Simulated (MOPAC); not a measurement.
Input file for MOPAC: PM3 on C2H4O (SMILES CC=O), a point of a bond scan (R = 1.650 Å).

```
PM3 1SCF PRECISE CHARGE=0 THREADS=1
C2H4O

C     -1.15037850 1     0.20769408 1    -0.11331610 1
C      0.46557142 1     0.28213119 1     0.21381956 1
O      1.25780750 1    -0.58668596 1    -0.04103784 1
H     -1.43028671 1     1.04635576 1    -0.75764252 1
H     -1.71561712 1     0.32455329 1     0.81604271 1
H     -1.40678075 1    -0.73523191 1    -0.59229731 1
H      0.80263516 1     1.22036412 1     0.70527322 1
```

It printed:

```
*******************************************************************************
 **                                                                           **
 **                              MOPAC v23.2.5                                **
 **                                                                           **
 *******************************************************************************
 ** MOPAC's Digital Object Identifier: https://doi.org/10.5281/zenodo.6511958 **
 **                                                                           **
 ** Please cite the open-source release paper for use of this MOPAC version:  **
 ** J. E. Moussa and J. J. P. Stewart (2026)                                  **
 ** MOPAC: An open-source semiempirical molecular orbital program             **
 ** J. Open Source Softw., 11(119), 8025, https://doi.org/10.21105/joss.08025 **
 *******************************************************************************

                              PM3 CALCULATION RESULTS

 *******************************************************************************
 *  PM3        - The PM3 Hamiltonian to be used
 *
 *
 *
 *                 CHARGE ON SYSTEM = 0
 *
 *
 *
 *  PRECISE    - TIGHTER CRITERIA TO BE USED
 *  1SCF       - DO 1 SCF AND THEN STOP
 *  THREADS=1  - MULTI-THREADING NOT USED
 *  T=         - A TIME OF 172800.0 SECONDS REQUESTED
 *  DUMP=N     - RESTART FILE WRITTEN EVERY 7200.0 SECONDS REQUESTED
 *******************************************************************************
PM3 1SCF PRECISE CHARGE=0 THREADS=1
 C2H4O

   ATOM   CHEMICAL          X               Y               Z
  NUMBER   SYMBOL      (ANGSTROMS)     (ANGSTROMS)     (ANGSTROMS)

     1       C         -1.15037850  *   0.20769408  *  -0.11331610  *
     2       C          0.46557142  *   0.28213119  *   0.21381956  *
     3       O          1.25780750  *  -0.58668596  *  -0.04103784  *
     4       H         -1.43028671  *   1.04635576  *  -0.75764252  *
     5       H         -1.71561712  *   0.32455329  *   0.81604271  *
     6       H         -1.40678075  *  -0.73523191  *  -0.59229731  *
     7       H          0.80263516  *   1.22036412  *   0.70527322  *



          CARTESIAN COORDINATES

    NO.       ATOM           X           Y           Z

     1         C         -1.1504      0.2077     -0.1133
     2         C          0.4656      0.2821      0.2138
     3         O          1.2578     -0.5867     -0.0410
     4         H         -1.4303      1.0464     -0.7576
     5         H         -1.7156      0.3246      0.8160
     6         H         -1.4068     -0.7352     -0.5923
     7         H          0.8026      1.2204      0.7053

  H: (PM3): J. J. P. STEWART, J. COMP. CHEM. 10, 209 (1989).
  C: (PM3): J. J. P. STEWART, J. COMP. CHEM. 10, 209 (1989).
  O: (PM3): J. J. P. STEWART, J. COMP. CHEM. 10, 209 (1989).

           Empirical Formula: C2 H4 O  =     7 atoms



      MOLECULAR POINT GROUP   :   Cs


      RHF CALCULATION, NO. OF DOUBLY OCCUPIED LEVELS = 9


 -------------------------------------------------------------------------------
 PM3 1SCF PRECISE CHARGE=0 THREADS=1
 C2H4O



     1SCF WAS SPECIFIED, SO BFGS WAS NOT USED
     SCF FIELD WAS ACHIEVED


                              PM3 CALCULATION
                                                       MOPAC v23.2.5 Linux




          FINAL HEAT OF FORMATION =        -37.20831 KCAL/MOL =    -155.67957 KJ/MOL


          COSMO AREA              =         83.47 SQUARE ANGSTROMS
          COSMO VOLUME            =         64.85 CUBIC ANGSTROMS

          IONIZATION POTENTIAL    =         10.534755 EV
          HOMO LUMO ENERGIES (EV) =        -10.535  0.874
          NO. OF FILLED LEVELS    =          9
          MOLECULAR WEIGHT        =         44.0530         POINT GROUP:  Cs

          MOLECULAR DIMENSIONS (Angstroms)

            Atom       Atom       Distance
            H     5    O     3     3.22586
            H     7    H     6     3.01520
            O     3    H     4     1.67888


          SCF CALCULATIONS        =          1





   ATOM   CHEMICAL          X               Y               Z
  NUMBER   SYMBOL      (ANGSTROMS)     (ANGSTROMS)     (ANGSTROMS)

     1       C         -1.15037850  *   0.20769408  *  -0.11331610  *
     2       C          0.46557142  *   0.28213119  *   0.21381956  *
     3       O          1.25780750  *  -0.58668596  *  -0.04103784  *
     4       H         -1.43028671  *   1.04635576  *  -0.75764252  *
     5       H         -1.71561712  *   0.32455329  *   0.81604271  *
     6       H         -1.40678075  *  -0.73523191  *  -0.59229731  *
     7       H          0.80263516  *   1.22036412  *   0.70527322  *

                             CARTESIAN COORDINATES

   1    C       -1.150378500     0.207694080    -0.113316100
   2    C        0.465571420     0.282131190     0.213819560
   3    O        1.257807500    -0.586685960    -0.041037840
   4    H       -1.430286710     1.046355760    -0.757642520
   5    H       -1.715617120     0.324553290     0.816042710
   6    H       -1.406780750    -0.735231910    -0.592297310
   7    H        0.802635160     1.220364120     0.705273220


           Empirical Formula: C2 H4 O  =     7 atoms



      MOLECULAR POINT GROUP   :   Cs


                  EIGENVALUES
 -38.09433 -30.23202 -21.35206 -16.92675 -15.54388 -15.03310 -13.79156 -13.32451
 -10.53475   0.87427   2.14679   3.70902   4.03966   4.05229   4.28692   6.75280


              NET ATOMIC CHARGES AND DIPOLE CONTRIBUTIONS

  ATOM NO.   TYPE          CHARGE      No. of ELECS.   s-Pop       p-Pop
    1          C          -0.172268        4.1723     1.16824     3.00403
    2          C           0.272520        3.7275     1.23392     2.49356
    3          O          -0.301962        6.3020     1.85776     4.44421
    4          H           0.051232        0.9488     0.94877
    5          H           0.051232        0.9488     0.94877
    6          H           0.059837        0.9402     0.94016
    7          H           0.039409        0.9606     0.96059
 DIPOLE           X         Y         Z       TOTAL
 POINT-CHG.    -1.290     1.405     0.411     1.951
 HYBRID        -0.293     0.252     0.063     0.392
 SUM           -1.582     1.658     0.473     2.340


          ATOMIC ORBITAL ELECTRON POPULATIONS

     Atom    s        px        py        pz
    1  C   1.16824   0.96597   1.02200   1.01606
    2  C   1.23392   0.87717   0.87125   0.74514
    3  O   1.85776   1.57462   1.46956   1.40002
    4  H   0.94877
    5  H   0.94877
    6  H   0.94016
    7  H   0.96059

 **********************
 *                    *
 * JOB ENDED NORMALLY *
 *                    *
 **********************




 == MOPAC DONE ==
```

The run finished.

Cost: around 0.020 core-seconds (rough).
